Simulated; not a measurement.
# C₄H₉Cl: one molecule under many settings

Aim: run C₄H₉Cl under a spread of inputs, and see what each costs and gives.

Method: the settings change from run to run; program: unnamed code, Gaussian basis.

### Step 1. The relaxed structure

The geometry comes from an earlier relaxation with PBE0-D4 in a triple-zeta def2 set; it is a stationary point, not always the lowest conformer.

SMILES `CCC(C)Cl`, 14 atoms, charge 0, spin multiplicity 1.

Atoms are counted from 1 here; the program's logs count them from 0.

Bond lengths: C1–C2 1.517 Å, C1–H6 1.092 Å, C1–H7 1.091 Å, C1–H8 1.094 Å, C2–C3 1.515 Å, C2–H9 1.097 Å, C2–H10 1.095 Å, C3–C4 1.510 Å, C3–Cl5 1.805 Å, C3–H11 1.093 Å, C4–H12 1.094 Å, C4–H13 1.092 Å, C4–H14 1.090 Å. Angles: C2–C1–H6 110.9°, C2–C1–H7 111.1°, C2–C1–H8 111.1°, H6–C1–H7 108.1°, H6–C1–H8 107.8°, H7–C1–H8 107.8°, C1–C2–C3 114.5°, C1–C2–H9 109.7°, C1–C2–H10 110.5°, C3–C2–H9 106.6°, C3–C2–H10 108.6°, H9–C2–H10 106.5°, C2–C3–C4 113.1°, C2–C3–Cl5 110.0°, C2–C3–H11 109.9°, C4–C3–Cl5 108.9°, C4–C3–H11 110.4°, Cl5–C3–H11 104.2° and more.

### Step 2. B3LYP/6-31G

Set apart from the defaults: D3(BJ) with three-body dispersion.

Contents of in.yaml:

```yaml
crystal:
  periodic: [false, false, false]
  atoms:
    - {symbol: C, position_ang: [-0.899253, 1.691295, 0.354823]}
    - {symbol: C, position_ang: [0.150930, 0.601405, 0.450010]}
    - {symbol: C, position_ang: [-0.122257, -0.613152, -0.413953]}
    - {symbol: C, position_ang: [0.877153, -1.726070, -0.205289]}
    - {symbol: Cl, position_ang: [-0.118917, -0.145354, -2.157516]}
    - {symbol: H, position_ang: [-0.661570, 2.519732, 1.025009]}
    - {symbol: H, position_ang: [-0.964617, 2.085308, -0.660661]}
    - {symbol: H, position_ang: [-1.886895, 1.311612, 0.631198]}
    - {symbol: H, position_ang: [0.219132, 0.242027, 1.484092]}
    - {symbol: H, position_ang: [1.138886, 0.996986, 0.192600]}
    - {symbol: H, position_ang: [-1.137533, -0.975170, -0.235693]}
    - {symbol: H, position_ang: [0.843138, -2.059059, 0.836126]}
    - {symbol: H, position_ang: [1.889642, -1.379908, -0.423312]}
    - {symbol: H, position_ang: [0.658962, -2.578953, -0.848432]}
basis:
  gaussian: {orbitals: 6-31G}
hamiltonian: {xc: {name: B3LYP}, dispersion: d3bjatm}
output: {forces: true}
```

Started as:

```
$ dft run in.yaml --threads 4 --pin off --events-out ev --progress --plain --max-ram 10444MiB
```

Standard output (excerpt; [...] marks lines left out):

```text
Functional definition: B3LYP
  name "B3LYP"
  cite "Stephens, Devlin, Chabalowski & Frisch, J. Phys. Chem. 98, 11623 (1994) doi:10.1021/j100096a001"
  cite "Becke, Phys. Rev. A 38, 3098 (1988) doi:10.1103/PhysRevA.38.3098"
  cite "Lee, Yang & Parr, Phys. Rev. B 37, 785 (1988) doi:10.1103/PhysRevB.37.785"
  cite "Vosko, Wilk & Nusair, Can. J. Phys. 58, 1200 (1980) doi:10.1139/p80-159"
[...]
936 factors; integrals over basis functions are off by at most 1.8e-4 eV
[...]
mean field -16816.61720304 eV, -617.9992834991 hartree, gradient 5.4e-5 eV, S^2 0.000000; 0 other end points of the search recorded, 0 dependent functions left out
[...]
reference -16816.61741115 eV, -617.9992911472 hartree; 25, 25 occupied and 42, 42 virtual orbitals, 936 factors
Total energy: -16817.14365261 eV, -618.0186301640 hartree
Atom 0 at    -0.899253     1.691295     0.354823 Å, force    -0.209727     0.261376    -0.007713 eV/Å
Atom 1 at     0.150930     0.601405     0.450010 Å, force     0.272625     0.010476     0.257612 eV/Å
Atom 2 at    -0.122257    -0.613152    -0.413953 Å, force    -0.319483    -0.519138     1.435588 eV/Å
Atom 3 at     0.877153    -1.726070    -0.205289 Å, force     0.195851    -0.257117     0.096739 eV/Å
Atom 4 at    -0.118917    -0.145354    -2.157516 Å, force    -0.003782     0.517256    -1.991266 eV/Å
Atom 5 at    -0.661570     2.519732     1.025009 Å, force     0.017064     0.098682     0.068046 eV/Å
Atom 6 at    -0.964617     2.085308    -0.660661 Å, force    -0.014806     0.054645    -0.087480 eV/Å
Atom 7 at    -1.886895     1.311612     0.631198 Å, force    -0.117173    -0.037930     0.028446 eV/Å
Atom 8 at     0.219132     0.242027     1.484092 Å, force     0.011805    -0.020121     0.117050 eV/Å
Atom 9 at     1.138886     0.996986     0.192600 Å, force     0.103050     0.053100    -0.015325 eV/Å
Atom 10 at    -1.137533    -0.975170    -0.235693 Å, force    -0.054758    -0.029600     0.073554 eV/Å
Atom 11 at     0.843138    -2.059059     0.836126 Å, force     0.009709    -0.049040     0.092111 eV/Å
Atom 12 at     1.889642    -1.379908    -0.423312 Å, force     0.106090     0.015484    -0.018837 eV/Å
Atom 13 at     0.658962    -2.578953    -0.848432 Å, force     0.003535    -0.098073    -0.048524 eV/Å
Dipole moment:     0.021796    -0.102613     0.489769 e Å
```

Wall time 0.95 s (4 threads of Intel Xeon Platinum 8488C, shared host).

Largest force 2.057 eV/Å, dipole 2.41 D.

### Step 3. rPW86-PBE/def2-SVP

Options: coordinates scaled by 0.96, D4 dispersion.

Contents of in.yaml:

```yaml
crystal:
  periodic: [false, false, false]
  atoms:
    - {symbol: C, position_ang: [-0.863283, 1.623643, 0.340630]}
    - {symbol: C, position_ang: [0.144893, 0.577349, 0.432009]}
    - {symbol: C, position_ang: [-0.117367, -0.588626, -0.397395]}
    - {symbol: C, position_ang: [0.842067, -1.657027, -0.197078]}
    - {symbol: Cl, position_ang: [-0.114160, -0.139539, -2.071215]}
    - {symbol: H, position_ang: [-0.635107, 2.418943, 0.984009]}
    - {symbol: H, position_ang: [-0.926032, 2.001896, -0.634235]}
    - {symbol: H, position_ang: [-1.811419, 1.259147, 0.605950]}
    - {symbol: H, position_ang: [0.210366, 0.232346, 1.424729]}
    - {symbol: H, position_ang: [1.093330, 0.957107, 0.184896]}
    - {symbol: H, position_ang: [-1.092032, -0.936163, -0.226265]}
    - {symbol: H, position_ang: [0.809413, -1.976696, 0.802681]}
    - {symbol: H, position_ang: [1.814056, -1.324712, -0.406379]}
    - {symbol: H, position_ang: [0.632604, -2.475794, -0.814495]}
basis:
  gaussian: {orbitals: def2-SVP}
hamiltonian: {xc: {name: rPW86-PBE}, dispersion: d4}
output: {forces: true}
```

The command is unchanged.

Standard output (excerpt; [...] marks lines left out):

```text
Functional definition: rPW86-PBE
  name "rPW86-PBE"
  cite "Murray, Lee & Langreth, J. Chem. Theory Comput. 5, 2754 (2009) doi:10.1021/ct900365q"
  cite "Perdew, Burke & Ernzerhof, Phys. Rev. Lett. 77, 3865 (1996) doi:10.1103/PhysRevLett.77.3865"
  parent pbe
[...]
1349 factors; their error is unknown
[...]
mean field -16830.15728857 eV, -618.4968724647 hartree, gradient 3.6e-5 eV, S^2 0.000000; 0 other end points of the search recorded, 0 dependent functions left out
[...]
reference -16830.15738613 eV, -618.4968760499 hartree; 25, 25 occupied and 94, 94 virtual orbitals, 1349 factors
Total energy: -16830.49185679 eV, -618.5091676199 hartree
Atom 0 at    -0.863283     1.623643     0.340630 Å, force    -0.035100     0.240178     0.153012 eV/Å
Atom 1 at     0.144893     0.577349     0.432009 Å, force    -0.122859     0.176902     0.267406 eV/Å
[...]
Atom 4 at    -0.114160    -0.139539    -2.071215 Å, force    -0.080805     0.658118    -2.665954 eV/Å
Atom 5 at    -0.635107     2.418943     0.984009 Å, force     0.396511     1.753577     1.337183 eV/Å
Atom 6 at    -0.926032     2.001896    -0.634235 Å, force    -0.188712     0.841178    -2.062038 eV/Å
Atom 7 at    -1.811419     1.259147     0.605950 Å, force    -2.038414    -0.700606     0.544878 eV/Å
Atom 8 at     0.210366     0.232346     1.424729 Å, force     0.209956    -0.657692     2.089723 eV/Å
Atom 9 at     1.093330     0.957107     0.184896 Å, force     2.049151     0.774403    -0.457855 eV/Å
Atom 10 at    -1.092032    -0.936163    -0.226265 Å, force    -2.102677    -0.781781     0.506995 eV/Å
Atom 11 at     0.809413    -1.976696     0.802681 Å, force     0.017611    -0.751996     2.083953 eV/Å
Atom 12 at     1.814056    -1.324712    -0.406379 Å, force     2.097551     0.650194    -0.429838 eV/Å
Atom 13 at     0.632604    -2.475794    -0.814495 Å, force    -0.373973    -1.808504    -1.289381 eV/Å
Dipole moment:     0.011725    -0.084692     0.343195 e Å
```

Run time: 2.3 s. Hardware: 4 threads of Intel Xeon Platinum 8488C, shared host.

Largest force 2.747 eV/Å, dipole 1.70 D.

### Step 4. SVWN5/cc-pVTZ-DK

This run has unrestricted orbitals.

Contents of in.yaml:

```yaml
crystal:
  periodic: [false, false, false]
  atoms:
    - {symbol: C, position_ang: [-0.899253, 1.691295, 0.354823]}
    - {symbol: C, position_ang: [0.150930, 0.601405, 0.450010]}
    - {symbol: C, position_ang: [-0.122257, -0.613152, -0.413953]}
    - {symbol: C, position_ang: [0.877153, -1.726070, -0.205289]}
    - {symbol: Cl, position_ang: [-0.118917, -0.145354, -2.157516]}
    - {symbol: H, position_ang: [-0.661570, 2.519732, 1.025009]}
    - {symbol: H, position_ang: [-0.964617, 2.085308, -0.660661]}
    - {symbol: H, position_ang: [-1.886895, 1.311612, 0.631198]}
    - {symbol: H, position_ang: [0.219132, 0.242027, 1.484092]}
    - {symbol: H, position_ang: [1.138886, 0.996986, 0.192600]}
    - {symbol: H, position_ang: [-1.137533, -0.975170, -0.235693]}
    - {symbol: H, position_ang: [0.843138, -2.059059, 0.836126]}
    - {symbol: H, position_ang: [1.889642, -1.379908, -0.423312]}
    - {symbol: H, position_ang: [0.658962, -2.578953, -0.848432]}
basis:
  gaussian: {orbitals: cc-pVTZ-DK}
magnetization: {spin_polarized: true, initial_magnetization: 0}
hamiltonian: {xc: {name: SVWN5}}
output: {forces: true}
```

The command is unchanged.

Standard output (excerpt; [...] marks lines left out):

```text
Functional definition: SVWN5
  name "SVWN5"
  cite "Dirac, Proc. Camb. Phil. Soc. 26, 376 (1930) doi:10.1017/S0305004100016108"
  cite "Slater, Phys. Rev. 81, 385 (1951) doi:10.1103/PhysRev.81.385"
  cite "Vosko, Wilk & Nusair, Can. J. Phys. 58, 1200 (1980) doi:10.1139/p80-159"
[...]
1478 factors; their error is unknown
[...]
mean field -16778.77644888 eV, -616.6086614332 hartree, gradient 5.0e-5 eV, S^2 0.000000; 0 other end points of the search recorded, 0 dependent functions left out
[...]
reference -16778.77648814 eV, -616.6086628760 hartree; 25, 25 occupied and 255, 255 virtual orbitals, 1478 factors
Total energy: -16778.77648814 eV, -616.6086628760 hartree
Relativity: scalar
Atom 0 at    -0.899253     1.691295     0.354823 Å, force     0.379780    -0.406832     0.056378 eV/Å
Atom 1 at     0.150930     0.601405     0.450010 Å, force    -0.507833    -0.066209    -0.384188 eV/Å
[...]
Atom 4 at    -0.118917    -0.145354    -2.157516 Å, force     0.010513     0.035558     0.081929 eV/Å
Atom 5 at    -0.661570     2.519732     1.025009 Å, force     0.049408     0.206937     0.157003 eV/Å
Atom 6 at    -0.964617     2.085308    -0.660661 Å, force    -0.003546     0.075210    -0.310396 eV/Å
Atom 7 at    -1.886895     1.311612     0.631198 Å, force    -0.244952    -0.106222     0.063020 eV/Å
Atom 8 at     0.219132     0.242027     1.484092 Å, force     0.026470    -0.120242     0.264643 eV/Å
Atom 9 at     1.138886     0.996986     0.192600 Å, force     0.282610     0.080807    -0.094734 eV/Å
Atom 10 at    -1.137533    -0.975170    -0.235693 Å, force    -0.316585    -0.082646     0.049626 eV/Å
Atom 11 at     0.843138    -2.059059     0.836126 Å, force    -0.011529    -0.074723     0.273302 eV/Å
Atom 12 at     1.889642    -1.379908    -0.423312 Å, force     0.265413     0.120386    -0.067490 eV/Å
Atom 13 at     0.658962    -2.578953    -0.848432 Å, force    -0.059149    -0.216967    -0.179081 eV/Å
Dipole moment:     0.022755    -0.089862     0.424516 e Å
```

It took 2.4 s on 4 threads of Intel Xeon Platinum 8488C, shared host; peak memory 0.49 GiB.

Largest force 0.640 eV/Å, dipole 2.09 D, ⟨S²⟩ 0.000.

### Step 5. B97M-V/def2-mTZVPP

This run has multiplicity 3, restricted open-shell orbitals.

Edit in.yaml of step 4 so:

```diff
@@ -18,5 +18,5 @@
 basis:
-  gaussian: {orbitals: cc-pVTZ-DK}
-magnetization: {spin_polarized: true, initial_magnetization: 0}
-hamiltonian: {xc: {name: SVWN5}}
+  gaussian: {orbitals: def2-mTZVPP}
+magnetization: {spin_polarized: false, initial_magnetization: 2}
+hamiltonian: {xc: {name: B97M-V}}
 output: {forces: true}
```

Same command.

Standard output (excerpt; [...] marks lines left out):

```text
Functional definition: B97M-V
  name "B97M-V"
  cite "Mardirossian & Head-Gordon, J. Chem. Phys. 142, 074111 (2015) doi:10.1063/1.4907719"
  cite "Becke, J. Chem. Phys. 107, 8554 (1997) doi:10.1063/1.475007"
  cite "Vydrov & Van Voorhis, J. Chem. Phys. 133, 244103 (2010) doi:10.1063/1.3521275"
  # Of w^i u^j: cxij and so on, Table III.
[...]
  gx(w, u) = cx00 + cx01*u + cx02*u^2 + (cx10 + cx11*u)*w
  gss(w, u) = css00 + css02*u^2 + css10*w + (css32*w^3 + css42*w^4)*u^2
  gos(w, u) = cos00 + cos01*u + cos03*u^3 + cos10*w + cos32*w^3*u^2
[...]
      + integral(e_c_pw_mod_opposite_spin*gos(b97_w_opposite, b97_u_opposite)) + vv10(b, c)
1520 factors; their error is unknown
[...]
mean field -16809.55675617 eV, -617.7398168626 hartree, gradient 4.8e-6 eV, S^2 2.000000; 8 other end points of the search recorded, 0 dependent functions left out
[...]
Atom 4 at    -0.118917    -0.145354    -2.157516 Å, force    -0.105653     1.950566    -7.572444 eV/Å
Atom 5 at    -0.661570     2.519732     1.025009 Å, force    -0.062767    -0.075347    -0.128840 eV/Å
Atom 6 at    -0.964617     2.085308    -0.660661 Å, force    -0.024071    -0.002277     0.117574 eV/Å
Atom 7 at    -1.886895     1.311612     0.631198 Å, force     0.150882     0.045897    -0.025145 eV/Å
Atom 8 at     0.219132     0.242027     1.484092 Å, force     0.108583     0.285985     0.094695 eV/Å
Atom 9 at     1.138886     0.996986     0.192600 Å, force    -0.011607    -0.013947    -0.077045 eV/Å
Atom 10 at    -1.137533    -0.975170    -0.235693 Å, force    -0.442744    -0.112329     0.022987 eV/Å
Atom 11 at     0.843138    -2.059059     0.836126 Å, force     0.244833    -0.177476    -0.090551 eV/Å
Atom 12 at     1.889642    -1.379908    -0.423312 Å, force    -0.058388     0.035713    -0.025846 eV/Å
Atom 13 at     0.658962    -2.578953    -0.848432 Å, force     0.093363    -0.021584     0.027201 eV/Å
Dipole moment:    -0.029419    -0.038351     0.244365 e Å
```

Wall time 31 s (4 threads of Intel Xeon Platinum 8488C, shared host); peak memory 0.65 GiB.

Largest force 7.820 eV/Å, dipole 1.20 D.

### Step 6. HF/ANO-RCC-VTZP

Edit in.yaml of step 5 so:

```diff
@@ -18,5 +18,4 @@
 basis:
-  gaussian: {orbitals: def2-mTZVPP}
-magnetization: {spin_polarized: false, initial_magnetization: 2}
-hamiltonian: {xc: {name: B97M-V}}
+  gaussian: {orbitals: ANO-RCC-VTZP}
+hamiltonian: {xc: {name: HF}}
 output: {forces: true}
```

Same command.

Standard output (excerpt; [...] marks lines left out):

```text
Functional definition: HF
  name "HF"
  cite "Fock, Z. Phys. 61, 126 (1930) doi:10.1007/BF01340294"
  parent pbe
[...]
2160 factors; their error is unknown
[...]
mean field -16810.55451351 eV, -617.7764837684 hartree, gradient 9.6e-6 eV, S^2 0.000000; 0 other end points of the search recorded, 0 dependent functions left out
[...]
reference -16810.55451351 eV, -617.7764837684 hartree; 25, 25 occupied and 255, 255 virtual orbitals, 2160 factors
Total energy: -16810.55451351 eV, -617.7764837684 hartree
Relativity: scalar
Atom 0 at    -0.899253     1.691295     0.354823 Å, force    -0.327848     0.377777    -0.072172 eV/Å
Atom 1 at     0.150930     0.601405     0.450010 Å, force     0.483885     0.008773     0.327620 eV/Å
Atom 2 at    -0.122257    -0.613152    -0.413953 Å, force    -0.550037    -0.175714     0.128110 eV/Å
[...]
Atom 4 at    -0.118917    -0.145354    -2.157516 Å, force     0.011127    -0.005364    -0.235322 eV/Å
Atom 5 at    -0.661570     2.519732     1.025009 Å, force    -0.058852    -0.244337    -0.180898 eV/Å
Atom 6 at    -0.964617     2.085308    -0.660661 Å, force     0.004544    -0.088490     0.365077 eV/Å
Atom 7 at    -1.886895     1.311612     0.631198 Å, force     0.275414     0.112993    -0.068034 eV/Å
Atom 8 at     0.219132     0.242027     1.484092 Å, force    -0.040382     0.135828    -0.314772 eV/Å
Atom 9 at     1.138886     0.996986     0.192600 Å, force    -0.332305    -0.093080     0.095430 eV/Å
Atom 10 at    -1.137533    -0.975170    -0.235693 Å, force     0.424284     0.121511    -0.068351 eV/Å
Atom 11 at     0.843138    -2.059059     0.836126 Å, force     0.007198     0.091325    -0.312591 eV/Å
Atom 12 at     1.889642    -1.379908    -0.423312 Å, force    -0.301895    -0.128482     0.069706 eV/Å
Atom 13 at     0.658962    -2.578953    -0.848432 Å, force     0.071172     0.258456     0.206532 eV/Å
Dipole moment:     0.021502    -0.099005     0.478089 e Å
```

Wall time 8.5 s (4 threads of Intel Xeon Platinum 8488C, shared host); peak memory 1.4 GiB.

Largest force 0.591 eV/Å, dipole 2.35 D.

### Step 7. PBE0-DH/def2-mTZVP

This run has unrestricted orbitals, the search for lower states set to light.

Edit in.yaml of step 6 so:

```diff
@@ -18,4 +18,5 @@
 basis:
-  gaussian: {orbitals: ANO-RCC-VTZP}
-hamiltonian: {xc: {name: HF}}
-output: {forces: true}
+  gaussian: {orbitals: def2-mTZVP}
+magnetization: {spin_polarized: true, initial_magnetization: 0}
+hamiltonian: {xc: {name: PBE0-DH}}
+scf: {lower_state_search: light}
```

Launched as before.

Standard output (excerpt; [...] marks lines left out):

```text
Functional definition: PBE0-DH
  name "PBE0-DH"
  cite "Brémond & Adamo, J. Chem. Phys. 135, 024106 (2011) doi:10.1063/1.3604569"
  cite "Perdew, Burke & Ernzerhof, Phys. Rev. Lett. 77, 3865 (1996) doi:10.1103/PhysRevLett.77.3865"
[...]
1216 factors; integrals over basis functions are off by at most 1.0e-3 eV
[...]
mean field -16806.16103809 eV, -617.6150265247 hartree, gradient 8.5e-6 eV, S^2 0.000000; 0 other end points of the search recorded, 0 dependent functions left out
9 core orbitals not correlated: weight in the atoms' cores, before any rotation towards them, 1.000 or more for the frozen orbitals, at most 0.000 for the correlated occupied ones
reference -16806.16106068 eV, -617.6150273548 hartree; 16, 16 occupied and 100, 100 virtual orbitals, 1216 factors
second order -23.32630295 eV of doubles, -0.00000000 eV of singles
Total energy: -16809.07684855 eV, -617.7221805826 hartree
```

Wall time 2.1 s (4 threads of Intel Xeon Platinum 8488C, shared host); peak memory 0.39 GiB.

⟨S²⟩ 0.000.

### Step 8. BLYP/6-31G*

Set apart from the defaults: charge -1, multiplicity 2.

Edit in.yaml of step 7 so:

```diff
@@ -18,5 +18,6 @@
 basis:
-  gaussian: {orbitals: def2-mTZVP}
-magnetization: {spin_polarized: true, initial_magnetization: 0}
-hamiltonian: {xc: {name: PBE0-DH}}
-scf: {lower_state_search: light}
+  gaussian: {orbitals: "6-31G*"}
+total_charge: -1
+magnetization: {spin_polarized: true, initial_magnetization: 1}
+hamiltonian: {xc: {name: BLYP}}
+output: {forces: true}
```

Launched as before.

Standard output (excerpt; [...] marks lines left out):

```text
Functional definition: BLYP
  name "BLYP"
  cite "Becke, Phys. Rev. A 38, 3098 (1988) doi:10.1103/PhysRevA.38.3098"
  cite "Lee, Yang & Parr, Phys. Rev. B 37, 785 (1988) doi:10.1103/PhysRevB.37.785"
[...]
1295 factors; their error is unknown
[...]
mean field -16811.06099822 eV, -617.7950967384 hartree, gradient 3.0e-5 eV, S^2 0.751084; 6 other end points of the search recorded, 0 dependent functions left out
[...]
reference -16811.06137410 eV, -617.7951105514 hartree; 26, 25 occupied and 71, 72 virtual orbitals, 1295 factors
Total energy: -16811.06137410 eV, -617.7951105514 hartree
Atom 0 at    -0.899253     1.691295     0.354823 Å, force    -0.212142     0.321104    -0.082050 eV/Å
Atom 1 at     0.150930     0.601405     0.450010 Å, force    -0.278759    -0.832535     0.605165 eV/Å
Atom 2 at    -0.122257    -0.613152    -0.413953 Å, force    -0.235058    -1.517184     5.050000 eV/Å
[...]
Atom 4 at    -0.118917    -0.145354    -2.157516 Å, force     0.184663     1.811924    -6.801986 eV/Å
Atom 5 at    -0.661570     2.519732     1.025009 Å, force     0.125324     0.548846     0.378814 eV/Å
Atom 6 at    -0.964617     2.085308    -0.660661 Å, force    -0.016447     0.079638    -0.356164 eV/Å
Atom 7 at    -1.886895     1.311612     0.631198 Å, force    -0.432141    -0.237397     0.133905 eV/Å
Atom 8 at     0.219132     0.242027     1.484092 Å, force     0.173754     0.232271     0.514096 eV/Å
Atom 9 at     1.138886     0.996986     0.192600 Å, force     0.776969     0.386799    -0.285280 eV/Å
Atom 10 at    -1.137533    -0.975170    -0.235693 Å, force    -0.449537    -0.223952     0.256036 eV/Å
Atom 11 at     0.843138    -2.059059     0.836126 Å, force     0.294955    -0.403167     0.410325 eV/Å
Atom 12 at     1.889642    -1.379908    -0.423312 Å, force     0.778062     0.330674    -0.222021 eV/Å
Atom 13 at     0.658962    -2.578953    -0.848432 Å, force    -0.244940    -0.708686    -0.590006 eV/Å
Dipole moment:    -0.073639     0.127402     0.620884 e Å
```

Run time: 2.5 s. Hardware: 4 threads of Intel Xeon Platinum 8488C, shared host.

Largest force 7.042 eV/Å, ⟨S²⟩ 0.751.

[end of part 1 of 2]
